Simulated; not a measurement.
Cubic perovskite KTaO₃, relaxed (plane waves) with several semilocal functionals. Each gives its own volume and its own bulk modulus:

```csv
level,V0 (Å³/atom),bulk modulus (GPa),ln V0,ln B0
PBEsol-D3(BJ),12.474,210.3,2.5236,5.3485
r²SCAN+rVV10,12.620,213.4,2.5353,5.3632
PBE-D3(BJ),12.837,194.8,2.5523,5.2720
revPBE,13.258,178.1,2.5846,5.1823
RPBE,13.338,175.1,2.5906,5.1654
BLYP,13.353,178.0,2.5917,5.1818
```

**Question.** Fit a straight line to ln B0 against ln V0. What does it predict for PBE, whose volume is 13.037 Å³/atom?

**Answer.** With x = ln V0 and y = ln B0: means 2.56302 and 5.25220; Σ(Δx Δy) = -0.01301, Σ(Δx²) = 0.004486, so the slope is -2.90. At x = 2.5678 the line gives y = 5.25220 + (-2.90) × (2.5678 − 2.56302) = 5.2383, or 188.3 GPa. The run with PBE gives 188.0 GPa, -0.2 % from the line. The rows used scatter about it by up to 3.1 %, while the largest value lies 22 % above the smallest. For comparison, PBE's own equation of state has B′ = 4.5, the slope −d ln B/d ln V at a fixed functional; the two needn't agree, since functionals also differ at one volume.

Measured: 220 GPa (measured, temperature not stated, not corrected to a static lattice; as tabulated in Tinte et al. (1998), arXiv:cond-mat/9809379).

The program's density-functional and Hartree–Fock values are scalar-relativistic unless marked +SOC, with PAW data made under PBE.

The program is a first-principles code.
